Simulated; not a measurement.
In PBEsol in a plane-wave PAW code, BaO in the rock salt structure (Fm-3m) relaxes to a = 5.490 Å. Ba has 6 nearest neighbours from 2.74 Å (octahedral); O has 6 nearest neighbours from 2.74 Å (octahedral). Against the elements it lies at -2.57 eV/atom, with no fitted shifts.

The Kohn–Sham gap is 1.84 eV (direct). The valence maximum lies at X and the conduction minimum at X (3 equivalent valleys). The screened hybrid HSE06 puts the gap at 3.22 eV. Gap from PBEsol with spin–orbit coupling: 1.79 eV. The electron mass is 0.38, 0.38, 1.2 mₑ (principal values). The hole mass is 0.39, 3.5, 3.5 mₑ (principal values).

The bulk modulus is 77.7 GPa. The relaxed-ion elastic constants in GPa are C11 = 135, C12 = 49.2, C44 = 34.4. The elastic constants imply a Debye temperature near 299 K. Perturbation theory gives ε∞ = 4.28. Born charges are Ba +2.78, O -2.78 e.

Measured, for comparison: gap (eV) 4.40 [temperature not stated; as given in arXiv:2211.14644] against 1.84 (1.79 with spin–orbit coupling); HSE06 3.22; a (Å) 5.540 [room temperature; 300 K; as given in Juan A. Santana, Jaron T. Krogel, Paul R. C. Kent et al., The Journal of Chemical Physics (2016), arXiv:1608.06321] against 5.490; B₀ (GPa) 74.1 [room temperature; 300 K; as given in Juan A. Santana, Jaron T. Krogel, Paul R. C. Kent et al., The Journal of Chemical Physics (2016), arXiv:1608.06321] against 77.7. The calculation is for a static lattice.

The PBEsol relaxation kept the symmetry of its start. The references are the lowest solids computed at this level, not always the standard phases (solids in place of the gases). Scalar-relativistic: spin–orbit coupling is off unless named, which matters more the heavier the elements.

Potentials: the later of the program's two PAW sets.
